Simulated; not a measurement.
# BSi− (singlet): correlated methods under varied settings

What do other methods and options give for BSi− (singlet) at this geometry, and how long do they take?

Computed with an electronic-structure code, Gaussian basis. Level: the settings change from run to run.

17 further runs of the same task are left out: 8 that didn't finish, 9 set aside as unsound or not needed.

## Step 1: What is computed

The geometry is a PBE0/def2-TZVPD stationary point (not a proven minimum) of the parent state, kept for this charge and spin.

2 atoms, charge -1, spin multiplicity 1.

Atoms are counted from 1 here; the program's logs count them from 0.

Bond lengths: Si1–B2 1.853 Å.

Coordinates:

```tsv
atom	x (Å)	y (Å)	z (Å)
Si1	0.0000	0.0000	0.0000
B2	0.0000	0.0000	1.8533
```

## Step 2: CASCI(4,6)/6-31G

in.yaml

```yaml
crystal:
  periodic: [false, false, false]
  atoms:
    - {symbol: Si, position_ang: [0.000000, 0.000000, 0.000000]}
    - {symbol: B, position_ang: [0.000000, 0.000000, 1.853300]}
basis:
  gaussian: {orbitals: 6-31G}
total_charge: -1
correlation: {active_space: {window: {electrons: 4, orbitals: 6}, fixed_orbitals: true, states: [{multiplicity: 1, weights: [1, 1, 0.5]}, {multiplicity: 3, weights: [1]}]}}
scf: {lower_state_search: off}
output: {forces: true}
```

Run with:

```console
$ dft run in.yaml --threads 1 --pin off --events-out ev --progress --plain --max-ram 2393MiB
```

Log:

```text
Functional definition: HF
  name "HF"
  cite "Fock, Z. Phys. 61, 126 (1930) doi:10.1007/BF01340294"
  parent pbe
  exchange = exact_x
  correlation = 0
these checks for a lower state are left out or cut short: starts, cluster_reference, orbital_swaps, neighbouring_geometries, increment
448 factors; integrals over basis functions are off by at most 1.5e-7 eV
mean field evaluation 1: about -8525.1086 eV, gradient 1.6e1 eV
mean field evaluation 2: about -8525.1105 eV, gradient 1.6e1 eV
mean field evaluation 4: about -8526.7445 eV, gradient 1.8e0 eV
mean field evaluation 8: about -8526.8169 eV, gradient 1.8e-1 eV
mean field evaluation 16: about -8526.8383 eV, gradient 1.1e0 eV
mean field -8526.89514013 eV, -313.3576166627 hartree, gradient 6.5e-6 eV, S^2 0.000000; 1 other end points of the search recorded, 0 dependent functions left out
reference -8526.89514013 eV, -313.3576166627 hartree; 10, 10 occupied and 12, 12 virtual orbitals, 448 factors
state -8528.17879589 eV, -313.4047901417 hartree
state -8528.06249540 eV, -313.4005161776 hartree
state -8527.80709822 eV, -313.3911305043 hartree
state -8528.72734747 eV, -313.4249490405 hartree
the calculation of the forces begins
Total energy: -8528.24919653 eV, -313.4073773177 hartree
Atom 0 at     0.000000     0.000000     0.000000 Å, force     0.000000    -0.000000    -0.570795 eV/Å
Atom 1 at     0.000000     0.000000     1.853300 Å, force    -0.000000     0.000000     0.570795 eV/Å
Dipole moment:     0.011047    -0.012265     0.090062 e Å
Checks for a lower state left out: starts, cluster_reference, orbital_swaps, neighbouring_geometries, increment
```

It took 2.1 s on 1 thread of Intel Xeon at 2.50GHz, shared host.

From the report: 225 determinants; active occupations (of the averaged states) 1.63, 1.42, 0.82, 0.07, 0.05, 0.00.

## Step 3: CCSDT(Q)/def2-SVP

in.yaml

```yaml
crystal:
  periodic: [false, false, false]
  atoms:
    - {symbol: Si, position_ang: [0.000000, 0.000000, 0.000000]}
    - {symbol: B, position_ang: [0.000000, 0.000000, 1.853300]}
basis:
  gaussian: {orbitals: def2-SVP, point_charges: [{charge: 1.00, position_ang: [3.031, -0.624, 0.527]}]}
total_charge: -1
magnetization: {spin_polarized: true, initial_magnetization: 0}
hamiltonian: {xc: {name: PBE0}}
correlation: {method: ccsdt_q, electrons: valence}
```

The command is unchanged.

Log (excerpt; [...] marks lines left out):

```text
Functional definition: PBE0
  name "PBE0"
  cite "Adamo & Barone, J. Chem. Phys. 110, 6158 (1999) doi:10.1063/1.478522"
  cite "Perdew, Burke & Ernzerhof, Phys. Rev. Lett. 77, 3865 (1996) doi:10.1103/PhysRevLett.77.3865"
  parent pbe
[...]
499 factors; integrals over basis functions are off by at most 1.3e-7 eV
[...]
mean field -8547.18171217 eV, -314.1031344344 hartree, gradient 2.2e-6 eV, S^2 1.019430; 12 other end points of the search recorded, 0 dependent functions left out
6 core orbitals not correlated: weight in the atoms' cores, before any rotation towards them, 1.000 or more for the frozen orbitals, at most 0.000 for the correlated occupied ones
reference -8531.30016695 eV, -313.5194984125 hartree; 4, 4 occupied and 22, 22 virtual orbitals, 499 factors
second order -3.93193440 eV of doubles, -0.12567550 eV of singles
cycle   1  -4.27062734 eV  change   -2.2e-1 eV  update   1.0e-1
[...]
cycle  32  -5.03690079 eV  change   -2.9e-7 eV  update   6.8e-7
perturbative correction -0.09868583 eV, -0.0036266373 hartree
WARN: in the space of 8 natural orbitals, full CI finds another state of this spin 0.355 eV below this run's state, or below the method's energy where it doesn't find this run's state
WARN: the results are in doubt because among natural orbitals full CI differs from the method by +0.696 eV
Total energy: -8536.43575357 eV, -313.7082277396 hartree
In doubt: among natural orbitals full CI differs from the method by +0.696 eV
```

Run time: 37 s. Hardware: 1 thread of Intel Xeon at 2.50GHz, shared host.

From the report: ⟨S²⟩ of the determinant 1.019 (pure singlet: 0.00); correlation -5.1356 eV; T1 0.012; largest double amplitude 0.55. The determinant is far from a pure spin state, so its energy mixes those of several spin states (harmless only where they are near-degenerate, as at dissociation). The orbitals are Kohn-Sham ones, so correlation energy and T1 don't compare with those on Hartree-Fock orbitals. The program marks this result as in doubt; its last lines say why.

## Step 4: HF/aug-cc-pVDZ

in.yaml

```yaml
crystal:
  periodic: [false, false, false]
  atoms:
    - {symbol: Si, position_ang: [0.000000, 0.000000, 0.000000]}
    - {symbol: B, position_ang: [0.000000, 0.000000, 1.853300]}
basis:
  gaussian: {orbitals: aug-cc-pVDZ}
total_charge: -1
magnetization: {spin_polarized: true, initial_magnetization: 0}
hamiltonian: {xc: hf}
scf: {lower_state_search: light}
output: {forces: true, orbitals: {seedname: orbitals}}
```

The command is unchanged.

Log (excerpt; [...] marks lines left out):

```text
Functional definition: HF
  name "HF"
  cite "Fock, Z. Phys. 61, 126 (1930) doi:10.1007/BF01340294"
  parent pbe
[...]
510 factors; integrals over basis functions are off by at most 1.0e-3 eV
[...]
mean field -8530.15979960 eV, -313.4775906851 hartree, gradient 1.2e-5 eV, S^2 1.422501; 12 other end points of the search recorded, 0 dependent functions left out
[...]
reference -8530.15979960 eV, -313.4775906851 hartree; 10, 10 occupied and 40, 40 virtual orbitals, 510 factors
Total energy: -8530.15979960 eV, -313.4775906851 hartree
Atom 0 at     0.000000     0.000000     0.000000 Å, force    -0.000000     0.000000    -1.216889 eV/Å
Atom 1 at     0.000000     0.000000     1.853300 Å, force     0.000000    -0.000000     1.216889 eV/Å
Dipole moment:     0.000000    -0.000000    -0.106180 e Å
```

It took 23 s on 1 thread of Intel Xeon at 2.50GHz, shared host.

From the report: ⟨S²⟩ of the determinant 1.423 (pure singlet: 0.00). The determinant is far from a pure spin state, so its energy mixes those of several spin states (harmless only where they are near-degenerate, as at dissociation).

## Step 5: CASCI(6,5)/6-31G*

in.yaml

```yaml
crystal:
  periodic: [false, false, false]
  atoms:
    - {symbol: Si, position_ang: [0.000000, 0.000000, 0.000000]}
    - {symbol: B, position_ang: [0.000000, 0.000000, 1.853300]}
basis:
  gaussian: {orbitals: "6-31G*"}
total_charge: -1
correlation: {active_space: {window: {electrons: 6, orbitals: 5}, fixed_orbitals: true}}
scf: {lower_state_search: off}
output: {forces: true}
```

Launched as before.

Log (excerpt; [...] marks lines left out):

```text
Functional definition: HF
  name "HF"
  cite "Fock, Z. Phys. 61, 126 (1930) doi:10.1007/BF01340294"
  parent pbe
[...]
308 factors; integrals over basis functions are off by at most 6.6e-4 eV
[...]
mean field -8527.43993317 eV, -313.3776374377 hartree, gradient 2.5e-6 eV, S^2 0.000000; 1 other end points of the search recorded, 0 dependent functions left out
reference -8527.43993317 eV, -313.3776374377 hartree; 10, 10 occupied and 24, 24 virtual orbitals, 308 factors
state -8528.81184129 eV, -313.4280541313 hartree
[...]
Total energy: -8528.81184129 eV, -313.4280541313 hartree
Atom 0 at     0.000000     0.000000     0.000000 Å, force     0.000001    -0.000001    -0.261513 eV/Å
Atom 1 at     0.000000     0.000000     1.853300 Å, force    -0.000001     0.000001     0.261513 eV/Å
Dipole moment:     0.094294    -0.254408     0.044335 e Å
Checks for a lower state left out: starts, cluster_reference, orbital_swaps, neighbouring_geometries, increment
```

Wall time 2 s (1 thread of Intel Xeon at 2.50GHz, shared host).

From the report: 100 determinants; active occupations 1.97, 1.89, 1.58, 0.45, 0.11.

## Step 6: CASSCF(8,6)/6-31++G**

in.yaml

```yaml
crystal:
  periodic: [false, false, false]
  atoms:
    - {symbol: Si, position_ang: [0.000000, 0.000000, 0.000000]}
    - {symbol: B, position_ang: [0.000000, 0.000000, 1.853300]}
basis:
  gaussian: {orbitals: "6-31++G**"}
total_charge: -1
hamiltonian: {pseudopotentials: {relativity: scalar}}
correlation: {active_space: {window: {electrons: 8, orbitals: 6}}}
output: {forces: true}
```

Same command.

Log (excerpt; [...] marks lines left out):

```text
Functional definition: HF
  name "HF"
  cite "Fock, Z. Phys. 61, 126 (1930) doi:10.1007/BF01340294"
  parent pbe
[...]
356 factors; integrals over basis functions are off by at most 6.6e-4 eV
[...]
mean field -8543.13479912 eV, -313.9544131229 hartree, gradient 3.4e-7 eV, S^2 0.000000; 14 other end points of the search recorded, 0 dependent functions left out
reference -8543.13479912 eV, -313.9544131229 hartree; 10, 10 occupied and 32, 32 virtual orbitals, 356 factors
state -8544.87737785 eV, -314.0184517102 hartree
[...]
Total energy: -8544.87737785 eV, -314.0184517102 hartree
Relativity: scalar
Atom 0 at     0.000000     0.000000     0.000000 Å, force    -0.000000     0.000000    -0.448391 eV/Å
Atom 1 at     0.000000     0.000000     1.853300 Å, force     0.000000    -0.000000     0.448391 eV/Å
Dipole moment:    -0.229348     0.391205    -0.125151 e Å
```

Wall time 19 s (1 thread of Intel Xeon at 2.50GHz, shared host).

From the report: 225 determinants; active occupations 2.00, 1.99, 1.88, 1.74, 0.26, 0.13.

## Step 7: CCSD(T) on RHF/def2-SVPD

in.yaml

```yaml
crystal:
  periodic: [false, false, false]
  atoms:
    - {symbol: Si, position_ang: [0.000000, 0.000000, 0.000000]}
    - {symbol: B, position_ang: [0.000000, 0.000000, 1.853300]}
basis:
  gaussian: {orbitals: def2-SVPD}
total_charge: -1
magnetization: {spin_polarized: false}
correlation: {method: ccsd_t, electrons: valence}
accuracy: high
```

The command is unchanged.

Log (excerpt; [...] marks lines left out):

```text
Functional definition: HF
  name "HF"
  cite "Fock, Z. Phys. 61, 126 (1930) doi:10.1007/BF01340294"
  parent pbe
[...]
757 factors; integrals over basis functions are off by at most 3.4e-9 eV
[...]
mean field -8525.27974189 eV, -313.2982518722 hartree, gradient 5.3e-9 eV, S^2 0.000000; 12 other end points of the search recorded, 0 dependent functions left out; unrestricted orbitals would lower it
[...]
determinant -8525.27974189 eV, -313.2982518722 hartree, with singles and doubles -8530.32986006 eV, -313.4838402919 hartree
determinant -8524.72564920 eV, -313.2778893416 hartree, with singles and doubles -8530.82038732 eV, -313.5018668364 hartree
determinant -8525.27974189 eV, -313.2982518722 hartree, with singles and doubles -8530.33665792 eV, -313.4840901087 hartree
determinant -8524.72564920 eV, -313.2778893416 hartree, with singles and doubles -8530.81599915 eV, -313.5017055740 hartree
[...]
unrestricted determinant -8526.74162123 eV, -313.3519749473 hartree, S^2 1.4786
6 core orbitals not correlated: weight in the atoms' cores, before any rotation towards them, 1.000 or more for the frozen orbitals, at most 0.000 for the correlated occupied ones
reference -8524.72564920 eV, -313.2778893416 hartree; 4, 4 occupied and 34, 34 virtual orbitals, 757 factors
second order -5.63719254 eV of doubles, -0.00000000 eV of singles
cycle   1  -6.09035165 eV  change   -1.7e-6 eV  update   2.6e-6
[...]
cycle  17  -6.09034850 eV  change  -8.6e-11 eV  update  4.5e-10
perturbative correction -0.58226804 eV, -0.0213979558 hartree
Total energy: -8531.39826574 eV, -313.5231034764 hartree
```

Run time: 33 s. Hardware: 1 thread of Intel Xeon at 2.50GHz, shared host.

From the report: correlation -6.6726 eV; T1 0.045; largest double amplitude 0.11.

## Step 8: HF/aug-cc-pVDZ

in.yaml

```yaml
crystal:
  periodic: [false, false, false]
  atoms:
    - {symbol: Si, position_ang: [0.000000, 0.000000, 0.000000]}
    - {symbol: B, position_ang: [0.000000, 0.000000, 1.853300]}
basis:
  gaussian: {orbitals: aug-cc-pVDZ, point_charges: [{charge: -0.50, position_ang: [3.264, 0.794, -0.781]}]}
total_charge: -1
magnetization: {spin_polarized: true, initial_magnetization: 0}
hamiltonian: {xc: hf, pseudopotentials: {relativity: scalar}}
output: {forces: true, orbitals: {seedname: orbitals}}
```

Launched as before.

Log (excerpt; [...] marks lines left out):

```text
Functional definition: HF
  name "HF"
  cite "Fock, Z. Phys. 61, 126 (1930) doi:10.1007/BF01340294"
  parent pbe
[...]
510 factors; integrals over basis functions are off by at most 1.0e-3 eV
[...]
mean field -8543.39937324 eV, -313.9641360425 hartree, gradient 2.2e-6 eV, S^2 1.389126; 14 other end points of the search recorded, 0 dependent functions left out
[...]
reference -8543.39937324 eV, -313.9641360425 hartree; 10, 10 occupied and 40, 40 virtual orbitals, 510 factors
Total energy: -8543.39937324 eV, -313.9641360425 hartree
Relativity: scalar
Atom 0 at     0.000000     0.000000     0.000000 Å, force    -0.197067    -0.047938    -1.084194 eV/Å
Atom 1 at     0.000000     0.000000     1.853300 Å, force    -0.053393    -0.012988     1.174439 eV/Å
Dipole moment:     0.363494     0.088423    -0.344169 e Å
```

Wall time 18 s (1 thread of Intel Xeon at 2.50GHz, shared host).

From the report: ⟨S²⟩ of the determinant 1.389 (pure singlet: 0.00). The determinant is far from a pure spin state, so its energy mixes those of several spin states (harmless only where they are near-degenerate, as at dissociation).

## Step 9: BCCD on RHF/def2-SVPD

in.yaml

```yaml
crystal:
  periodic: [false, false, false]
  atoms:
    - {symbol: Si, position_ang: [0.000000, 0.000000, 0.000000]}
    - {symbol: B, position_ang: [0.000000, 0.000000, 1.853300]}
basis:
  gaussian: {orbitals: def2-SVPD}
total_charge: -1
magnetization: {spin_polarized: false}
correlation: {method: bccd, electrons: outside_noble_gas}
```

Same command.

Log (excerpt; [...] marks lines left out):

```text
Functional definition: HF
  name "HF"
  cite "Fock, Z. Phys. 61, 126 (1930) doi:10.1007/BF01340294"
  parent pbe
[...]
429 factors; integrals over basis functions are off by at most 7.5e-4 eV
[...]
mean field -8525.27973883 eV, -313.2982517597 hartree, gradient 1.4e-6 eV, S^2 0.000000; 13 other end points of the search recorded, 0 dependent functions left out; unrestricted orbitals would lower it
[...]
determinant -8525.27973883 eV, -313.2982517597 hartree, with singles and doubles -8530.32985727 eV, -313.4838401893 hartree
determinant -8524.72564276 eV, -313.2778891049 hartree, with singles and doubles -8530.82038616 eV, -313.5018667937 hartree
determinant -8525.27973883 eV, -313.2982517597 hartree, with singles and doubles -8530.33665370 eV, -313.4840899535 hartree
determinant -8524.72564276 eV, -313.2778891049 hartree, with singles and doubles -8530.81599773 eV, -313.5017055216 hartree
unrestricted determinant -8526.74161604 eV, -313.3519747563 hartree, S^2 1.4786
6 core orbitals not correlated: weight in the atoms' cores, before any rotation towards them, 1.000 or more for the frozen orbitals, at most 0.000 for the correlated occupied ones
reference -8524.72564276 eV, -313.2778891049 hartree; 4, 4 occupied and 34, 34 virtual orbitals, 429 factors
second order -5.63718313 eV of doubles, -0.00000000 eV of singles
cycle   1  -5.98245233 eV  change    1.1e-1 eV  update   3.2e-2
[...]
cycle  12  -6.01569728 eV  change    4.5e-6 eV  update   2.1e-6
WARN: the results are in doubt because among natural orbitals full CI differs from the method by -0.210 eV
Total energy: -8530.74134004 eV, -313.4989619022 hartree
In doubt: among natural orbitals full CI differs from the method by -0.210 eV
```

Run time: 13 s. Hardware: 1 thread of Intel Xeon at 2.50GHz, shared host.

From the report: correlation -6.0157 eV; largest double amplitude 0.11. The program marks this result as in doubt; its last lines say why.

## Step 10: CCSDT(Q)/B on RHF/6-31G

in.yaml

```yaml
crystal:
  periodic: [false, false, false]
  atoms:
    - {symbol: Si, position_ang: [0.000000, 0.000000, 0.000000]}
    - {symbol: B, position_ang: [0.000000, 0.000000, 1.853300]}
basis:
  gaussian: {orbitals: 6-31G}
total_charge: -1
magnetization: {spin_polarized: false}
correlation: {method: ccsdt_q_b, electrons: outside_noble_gas}
```

Same command.

Log (excerpt; [...] marks lines left out):

```text
Functional definition: HF
  name "HF"
  cite "Fock, Z. Phys. 61, 126 (1930) doi:10.1007/BF01340294"
  parent pbe
[...]
448 factors; integrals over basis functions are off by at most 1.5e-7 eV
[...]
mean field -8526.89514013 eV, -313.3576166627 hartree, gradient 6.5e-6 eV, S^2 0.000000; 13 other end points of the search recorded, 0 dependent functions left out; unrestricted orbitals would lower it
[...]
determinant -8526.89514013 eV, -313.3576166627 hartree, with singles and doubles -8530.98270990 eV, -313.5078320810 hartree
determinant -8526.81767255 eV, -313.3547697817 hartree, with singles and doubles -8531.15255456 eV, -313.5140737571 hartree
determinant -8526.75117626 eV, -313.3523260880 hartree, with singles and doubles -8529.60933914 eV, -313.4573616366 hartree
determinant -8526.89514013 eV, -313.3576166627 hartree, with singles and doubles -8531.17221638 eV, -313.5147963156 hartree
determinant -8526.81767255 eV, -313.3547697817 hartree, with singles and doubles -8531.14930363 eV, -313.5139542875 hartree
[...]
unrestricted determinant -8528.56801068 eV, -313.4190935215 hartree, S^2 1.4562
6 core orbitals not correlated: weight in the atoms' cores, before any rotation towards them, 1.000 or more for the frozen orbitals, at most 0.000 for the correlated occupied ones
reference -8526.81767255 eV, -313.3547697817 hartree; 4, 4 occupied and 12, 12 virtual orbitals, 448 factors
second order -4.00230615 eV of doubles, -0.00000000 eV of singles
cycle   1  -3.74632172 eV  change    2.6e-1 eV  update   1.7e-1
[...]
cycle  22  -4.69701389 eV  change    1.7e-7 eV  update   1.6e-7
perturbative correction -0.03404933 eV, -0.0012512898 hartree
Total energy: -8531.54873577 eV, -313.5286331480 hartree
```

Wall time 6 s (1 thread of Intel Xeon at 2.50GHz, shared host).

From the report: correlation -4.7311 eV; T1 0.045; largest double amplitude 0.23.

## Step 11: All runs side by side

 † marks a result that the program doubts.

```tsv
level	correlated	functions	energy (eV)	time
CASCI(4,6)/6-31G (mean of several states)		22	-8528.2492	2.1 s
CCSDT(Q)/def2-SVP (beside a point charge, on PBE0 orbitals) †	valence	32	-8536.4358	37 s
HF/aug-cc-pVDZ		50	-8530.1598	23 s
CASCI(6,5)/6-31G*		34	-8528.8118	2 s
CASSCF(8,6)/6-31++G** (relativity set)		42	-8544.8774	19 s
CCSD(T) on RHF/def2-SVPD	valence	44	-8531.3983	33 s
HF/aug-cc-pVDZ (beside a point charge, relativity set)		50	-8543.3994	18 s
BCCD on RHF/def2-SVPD †	outside noble gas	44	-8530.7413	13 s
CCSDT(Q)/B on RHF/6-31G	outside noble gas	22	-8531.5487	6 s
```

## Step 12: Results

| quantity | value |
| --- | --- |
| runs | 9 |
| quickest | CASCI(6,5)/6-31G*, 2 s |
| slowest | CCSDT(Q)/def2-SVP (beside a point charge, on PBE0 orbitals) †, 37 s |

Total energies in different bases, with other cores or another treatment of relativity can't be set against each other. CCSDT(Q)/def2-SVP (beside a point charge, on PBE0 orbitals) † took 19 times as long as CASCI(6,5)/6-31G*; the jobs differ in more than the method.
